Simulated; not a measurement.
PbCl2 in space group Pnma (No. 62; Pb on 4c, Cl on 4c, Cl on 4c), PBE (plane waves, PAW), all energies at zero smearing, with the estimated change up to a 700 eV cutoff added, with one set of potentials and settings (totals compare only within such a set). Cell of 12 atoms (4 Pb, 8 Cl): -56275.573 eV.

| element | reference phase | E (eV/atom) |
|---|---|---|
| Pb | Fm-3m, 1 atoms in the cell | -11906.4191 |
| Cl | Cmce, 4 atoms in the cell | -1079.4982 |

Formation energy per atom, worked out: (-56275.573 − 4×(-11906.4191) − 8×(-1079.4982))/12 = -1.159 eV/atom (-112 kJ per mol of atoms), at 0 K, without zero-point energy or fitted corrections.

Measured, for comparison: ΔH_f (eV/atom) -1.24 [room temperature; 298 K; as given in Amanda Wang, Ryan Kingsbury, Matthew McDermott et al., Scientific Reports (2021), doi:10.1038/s41598-021-94550-5] against -1.16. The calculation is for a static lattice.

A made-up cell: these elements were put on the sites of a structure type; the Crystallography Open Database files this formula in space group No. 62, but the cells were not matched. Its standing as an ambient phase is unchecked. The cell was relaxed with PBE under the symmetry of its start; its stability against distortions is not shown here. The references are the lowest solids computed at this level, not always the standard phases (solids in place of the gases). Scalar-relativistic: spin–orbit coupling is off unless named, which matters more the heavier the elements.

Potentials: the later of the program's two PAW sets.
